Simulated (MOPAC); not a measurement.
A run for MOPAC: PM6 on NH3 (SMILES N), a point of a bond scan (R = 0.912 Å).

```
PM6 1SCF PRECISE CHARGE=0 THREADS=1
H3N

N      0.00036149 1    -0.00090697 1     0.11164536 1
H     -0.52697674 1    -0.66373163 1    -0.22699347 1
H     -0.31397949 1     0.79030805 1    -0.21587093 1
H      0.83878728 1    -0.12113458 1    -0.22700773 1
```

Output:

```
*******************************************************************************
 **                                                                           **
 **                              MOPAC v23.2.5                                **
 **                                                                           **
 *******************************************************************************
 ** MOPAC's Digital Object Identifier: https://doi.org/10.5281/zenodo.6511958 **
 **                                                                           **
 ** Please cite the open-source release paper for use of this MOPAC version:  **
 ** J. E. Moussa and J. J. P. Stewart (2026)                                  **
 ** MOPAC: An open-source semiempirical molecular orbital program             **
 ** J. Open Source Softw., 11(119), 8025, https://doi.org/10.21105/joss.08025 **
 *******************************************************************************

                              PM6 CALCULATION RESULTS

 *******************************************************************************
 *  PM6        - The PM6 Hamiltonian to be used
 *
 *
 *
 *                 CHARGE ON SYSTEM = 0
 *
 *
 *
 *  PRECISE    - TIGHTER CRITERIA TO BE USED
 *  1SCF       - DO 1 SCF AND THEN STOP
 *  THREADS=1  - MULTI-THREADING NOT USED
 *  T=         - A TIME OF 172800.0 SECONDS REQUESTED
 *  DUMP=N     - RESTART FILE WRITTEN EVERY 7200.0 SECONDS REQUESTED
 *******************************************************************************
PM6 1SCF PRECISE CHARGE=0 THREADS=1
 H3N

   ATOM   CHEMICAL          X               Y               Z
  NUMBER   SYMBOL      (ANGSTROMS)     (ANGSTROMS)     (ANGSTROMS)

     1       N          0.00036149  *  -0.00090697  *   0.11164536  *
     2       H         -0.52697674  *  -0.66373163  *  -0.22699347  *
     3       H         -0.31397949  *   0.79030805  *  -0.21587093  *
     4       H          0.83878728  *  -0.12113458  *  -0.22700773  *



          CARTESIAN COORDINATES

    NO.       ATOM           X           Y           Z

     1         N          0.0004     -0.0009      0.1116
     2         H         -0.5270     -0.6637     -0.2270
     3         H         -0.3140      0.7903     -0.2159
     4         H          0.8388     -0.1211     -0.2270

 General Reference for PM6:
 "Optimization of Parameters for Semiempirical Methods V: Modification of NDDO Approximations
 and Application to 70 Elements", J. J. P. Stewart, J. Mol. Mod., 13, 1173-1213 (2007)
 URL: https://link.springer.com/article/10.1007/s00894-007-0233-4

           Empirical Formula: H3 N  =     4 atoms



      MOLECULAR POINT GROUP   :   C3v


      RHF CALCULATION, NO. OF DOUBLY OCCUPIED LEVELS = 4


 -------------------------------------------------------------------------------
 PM6 1SCF PRECISE CHARGE=0 THREADS=1
 H3N



     1SCF WAS SPECIFIED, SO BFGS WAS NOT USED
     SCF FIELD WAS ACHIEVED


                              PM6 CALCULATION
                                                       MOPAC v23.2.5 Linux




          FINAL HEAT OF FORMATION =          7.28819 KCAL/MOL =      30.49377 KJ/MOL


          COSMO AREA              =         45.81 SQUARE ANGSTROMS
          COSMO VOLUME            =         28.52 CUBIC ANGSTROMS

          IONIZATION POTENTIAL    =         10.151170 EV
          HOMO LUMO ENERGIES (EV) =        -10.151  4.991
          NO. OF FILLED LEVELS    =          4
          MOLECULAR WEIGHT        =         17.0304         POINT GROUP:  C3v

          MOLECULAR DIMENSIONS (Angstroms)

            Atom       Atom       Distance
            H     3    H     2     1.46960
            H     4    H     2     1.27271
            N     1    H     3     0.33495


          SCF CALCULATIONS        =          1





   ATOM   CHEMICAL          X               Y               Z
  NUMBER   SYMBOL      (ANGSTROMS)     (ANGSTROMS)     (ANGSTROMS)

     1       N          0.00036149  *  -0.00090697  *   0.11164536  *
     2       H         -0.52697674  *  -0.66373163  *  -0.22699347  *
     3       H         -0.31397949  *   0.79030805  *  -0.21587093  *
     4       H          0.83878728  *  -0.12113458  *  -0.22700773  *

                             CARTESIAN COORDINATES

   1    N        0.000361490    -0.000906970     0.111645360
   2    H       -0.526976740    -0.663731630    -0.226993470
   3    H       -0.313979490     0.790308050    -0.215870930
   4    H        0.838787280    -0.121134580    -0.227007730


           Empirical Formula: H3 N  =     4 atoms



      MOLECULAR POINT GROUP   :   C3v


                  EIGENVALUES
 -33.28377 -16.86770 -16.86770 -10.15117   4.99052   7.38032   7.38032


              NET ATOMIC CHARGES AND DIPOLE CONTRIBUTIONS

  ATOM NO.   TYPE          CHARGE      No. of ELECS.   s-Pop       p-Pop
    1          N          -0.525668        5.5257     1.51196     4.01371
    2          H           0.175223        0.8248     0.82478
    3          H           0.175223        0.8248     0.82478
    4          H           0.175223        0.8248     0.82478
 DIPOLE           X         Y         Z       TOTAL
 POINT-CHG.    -0.003     0.007    -0.846     0.846
 HYBRID        -0.004     0.010    -1.266     1.266
 SUM           -0.007     0.017    -2.112     2.112


          ATOMIC ORBITAL ELECTRON POPULATIONS

     Atom    s        px        py        pz
    1  N   1.51196   1.15885   1.15888   1.69598
    2  H   0.82478
    3  H   0.82478
    4  H   0.82478

 **********************
 *                    *
 * JOB ENDED NORMALLY *
 *                    *
 **********************




 == MOPAC DONE ==
```

The run finished.

Cost: roughly 0.010 core-seconds.
